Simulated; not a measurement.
Fe (bcc (W type)): measured values beside static-lattice DFT from the program (plane waves, PAW), each functional on its own relaxed cell.

Basis and source of the measured values:
- a, V: static lattice; 0 K; static lattice: zero-point anharmonic expansion removed; as given in Daniel Mejia-Rodriguez, S. B. Trickey, Physical review. B. (2018), arXiv:1807.09216
- B₀: static lattice; 0 K; corrected for temperature and zero-point phonon effects; as given in H. Levämäki, M. P. J. Punkkinen, K. Kokko et al., Physical Review B (2014), arXiv:1402.3671
- C11, C12, C44: 0 K or low temperature; 4 K; as given in Xianwei Sha, R. E. Cohen, Physical Review B (2006), arXiv:cond-mat/0612308

```tsv
quantity	measured	PBEsol	r²SCAN
a (Å)	2.853	2.786	2.866
V (Å³/atom)	11.61	10.81	11.78
B₀ (GPa)	174	224	176
C11 (GPa)	243	325	220
C12 (GPa)	138	176	150
C44 (GPa)	122	137	99.6
```

Errors where the measurement is reduced to the static lattice: a: PBEsol -2.4 %, r²SCAN 0.5 %; V: PBEsol -6.9 %, r²SCAN 1.4 %; B₀: PBEsol 29.0 %, r²SCAN 1.3 %.

Where the basis is not the static lattice, differences also hold thermal and zero-point effects, which the calculations leave out.

Spin orders computed, not proven ground states: Fe, bcc (W type) with PBEsol ferromagnetic; Fe, bcc (W type) with r²SCAN ferromagnetic. All cells were relaxed under the symmetry of their starts (and spin orders); stability against distortions was not tested throughout.

Potentials: the later of the program's two PAW sets.

The program is a plane-wave DFT code.
